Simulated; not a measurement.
# What sets the Al vacancy content of Al$_{2}$Ru

The calculation used DFT PBE, scalar-relativistic, plane waves, PAW.

Plane waves to 420 eV, a k mesh through Γ of 6×6×5 on the computed 22-atom cell and Gaussian smearing (0.10 eV); no spin polarisation.

The ordered crystal (Fddd, 14.05 Å³/atom, a gap on the mesh of 0.09 eV), relaxed at this level:

```cif
data_structure
_symmetry_space_group_name_H-M 'Fddd:1'
_symmetry_Int_Tables_number 70
_cell_length_a 4.7381
_cell_length_b 8.0526
_cell_length_c 8.8354
_cell_angle_alpha 90.000
_cell_angle_beta 90.000
_cell_angle_gamma 90.000
_cell_volume 337.11
loop_
_atom_site_label
_atom_site_type_symbol
_atom_site_symmetry_multiplicity
_atom_site_Wyckoff_symbol
_atom_site_fract_x
_atom_site_fract_y
_atom_site_fract_z
_atom_site_occupancy
Al1 Al 16 f 0.75000 0.57901 0.25000 1
Ru1 Ru 8 b 0.75000 0.25000 0.25000 1
```

The crystal stands on its own mesh of 10×10×10. The changed cells were relaxed on coarser meshes and computed once more on meshes like the one named, which can leave forces up to 0.25 eV/Å.

The crystal forms from the elements' standard states with -0.692 eV/atom, or -1.04 eV per Al. From a supercell of 24 atoms neutral Al atoms were removed at random and the cells relaxed:

```json
{"Al removed": "2", "energy a vacancy, Al-rich (eV)": "3.02", "volume / perfect": "0.971", "gap on mesh (eV)": "0.00"}
```

Over what range can the formation energy of the neutral Al vacancy move?

With k vacancies in the cell, E_v = [E(defect cell) − E(perfect cell)]/k + μ(Al). With μ counted from the standard state, the compound is stable against the two elements for -1.04 eV ≤ Δμ ≤ 0, so for the most dilute cell E_v runs from 3.02 eV (Al-rich) to 3.02 − 1.04 = 1.98 eV (Ru-rich). At 1000 K the site fraction 1/[1 + exp(E_v/k_BT)] spans 6e-16 to 1e-10. Other phases of the two elements can narrow the range. Vacancies of Ru, antisites and interstitials weren't computed and can be far cheaper. Even the most dilute cell lacks 12.5 % of its Al, far from an isolated defect.

Cost: 4 runs of about 20 core-minutes in all (earlier runs that led there not counted), on Arm Neoverse V2 (shared hosts).